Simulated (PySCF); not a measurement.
**Towards the basis-set limit for N2**

Aim: bond length, wavenumber and bond energy of N2 near the limit of CCSD(T), built from two basis sets and any small corrections listed.

Program: PySCF 2.14.0. Level of theory: CCSD(T) on RHF, no relativity in the base curves; scalar relativity is added as a correction. These are calculated values, not measurements.

2 further runs of the same task are left out: 2 set aside as unsound or not needed.

### 1 The job

| Quantity | Value |
| --- | --- |
| molecule | N2 |
| state | singlet, unpaired electrons none |
| smaller basis | N aug-cc-pVTZ |
| larger basis | N aug-cc-pVQZ |
| frozen core orbitals | 2 |
| extrapolation | correlation as n⁻³ (n = 3, 4), Hartree–Fock as (n+1)·exp(−9√n) |
| corrections | core–valence correlation, scalar relativity |
| distances (Å) | 0.9635, 1.0073, 1.0511, 1.0949, 1.1387, 1.1935, 1.2482 |
| masses (u) | 14.0031, 14.0031 |
| dissociation limit | N + N |

Command:

```sh
> OMP_NUM_THREADS=4 python comp.py task.json out
```

### 2 Coupled cluster at each distance

Before running it: what results should come out? Wanted: for each run, Re; ωe; ωexe; αe; De.

As calculated:

```tsv
level	Re (Å)	ωe (cm⁻¹)	ωexe (cm⁻¹)	αe (cm⁻¹)	De (eV)
CCSD(T)/aug-cc-pVTZ(-PP)	1.1040	2339.6	14.0	0.0170	9.442
CCSD(T)/aug-cc-pVQZ(-PP)	1.1005	2354.5	13.9	0.0170	9.693
HF/CBS	1.0654	2729.3	10.8	0.0137	5.103
MP2/CBS	1.1092	2209.8	18.8	0.0206	10.415
CCSD/CBS	1.0916	2443.8	12.9	0.0160	9.445
CCSD(T)/CBS	1.0989	2363.4	13.9	0.0170	9.852
CCSD(T)/CBS+CV	1.0971	2371.9	13.9	0.0170	9.892
CCSD(T)/CBS+CV+SR	1.0970	2371.0	13.9	0.0170	9.886
```

Differences from the measured constants:

```tsv
level	Re (mÅ)	ωe (%)
CCSD(T)/aug-cc-pVTZ(-PP)	+6	-0.8
CCSD(T)/aug-cc-pVQZ(-PP)	+3	-0.2
HF/CBS	-32	+15.7
MP2/CBS	+12	-6.3
CCSD/CBS	-6	+3.6
CCSD(T)/CBS	+1	+0.2
CCSD(T)/CBS+CV	-1	+0.6
CCSD(T)/CBS+CV+SR	-1	+0.5
```

The last step gives Re = 1.0970 Å, ωe = 2371.0 cm⁻¹ and De = 9.886 eV; the smaller basis alone is off from it by +7.0 mÅ and -0.44 eV. Near the minimum the mean field binds by 5.02 eV and correlation adds 4.83 eV of binding. Measured (Huber and Herzberg, Constants of Diatomic Molecules, 1979): Re = 1.097685 Å, ωe = 2358.57 cm⁻¹, so the last step misses by -0.7 mÅ and +12.5 cm⁻¹. T1 is 0.013. Spin–orbit coupling and excitations beyond (T) are left out.

**Sources of the measured values.**

From Huber and Herzberg, Constants of Diatomic Molecules, 1979, for the gas: bond length Re 1.09769 Å; harmonic wavenumber ωe 2358.57 cm⁻¹.
